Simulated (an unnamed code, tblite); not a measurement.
## How well does each level of theory give the band gap of CaB6-type CaB₆?

Reference value: 1 eV (measured, temperature not stated, not corrected to a static lattice; as tabulated in Wu et al. (2004), arXiv:cond-mat/0401246).

What do GFN1-xTB, LDA, PBE, PBE-D3(BJ), PBE-D4, r²SCAN, HSE06, G0W0@PBEsol, G0W0@PBEsol+SOC give, and how far is each from the reference?


| level (code) | value (eV) | cell (Å³/atom) | difference (eV) |
|---|---|---|---|
| GFN1-xTB (tblite) | 0.08 | 10.87 | -0.92 |
| LDA (unnamed code) | 0.00 | 9.76 | -1.00 |
| PBE (unnamed code) | 0.00 | 10.19 | -1.00 |
| PBE-D3(BJ) (unnamed code) | 0.07 | 9.96 | -0.93 |
| PBE-D4 (unnamed code) | 0.07 | 9.97 | -0.93 |
| r²SCAN (unnamed code) | 0.00 | 10.11 | -1.00 |
| HSE06 (unnamed code) | 0.41 (direct) | 10.10 | -0.59 |
| G0W0@PBEsol (unnamed code) | 1.49 ± 0.002 (direct) | 10.17 | +0.49 |
| G0W0@PBEsol+SOC (unnamed code) | 1.49 ± 0.002 | 10.17 | +0.49 |

Leaving aside GFN1-xTB, which was fitted mainly to molecules, and the two G0W0 rows, whose cell has a doubtful boron position that the gap depends on strongly: Nearest: HSE06 (-0.59 eV). Farthest off: LDA (-1.00 eV), PBE (-1.00 eV), r²SCAN (-1.00 eV). No level tried lands within 0.3 eV. No gap at all, against the measurement: LDA, PBE, r²SCAN. PBE-D3(BJ) and PBE-D4 may have none either: their 0.07 eV is read on the 8×8×8 mesh alone, while PBE's band edges were also searched for between mesh points. So these rows don't show that dispersion opens a gap. The PBE-D4 relaxation also warned that an interatomic distance lies near a switch of the dispersion term, which can move its cell.

Density-functional values are differences of (generalised) Kohn–Sham levels of a static lattice; semilocal ones lie below quasiparticle gaps as a rule. Measured values hold zero-point and thermal shifts unless a correction is named. A gap of zero means that the bands touch or overlap; how far they overlap is not shown.  A ± on a computed value is a rough bar: the spread of its extrapolation, a floor set from checks against published values, or a statistical error. GFN1-xTB, PBE-D3(BJ), PBE-D4, HSE06: the gap is read on the k mesh or supercell of the run alone and can be too large, or no true gap where bands cross between the mesh points. GFN1-xTB: the method was fitted mainly to molecules. G0W0@PBEsol, G0W0@PBEsol+SOC: the boron position of this cell (0.2117) differs from later refinements and from the relaxed ones of PBE, r²SCAN and HSE06 (0.202 to 0.203). PBEsol itself has a gap of 0.43 eV in this cell, while PBE and r²SCAN have none at their own, so these G0W0 gaps are probably too large by far more than their ±. Values are at the level's own equilibrium cell; G0W0@PBEsol at the measured cell; G0W0@PBEsol+SOC at the measured cell. Cutoffs and k meshes differ between the levels. The unnamed code's density-functional and Hartree–Fock values are scalar-relativistic unless marked +SOC, with PAW data made under PBE.

Differences are worked out from the printed values.

The unnamed code is a program for electronic structure.
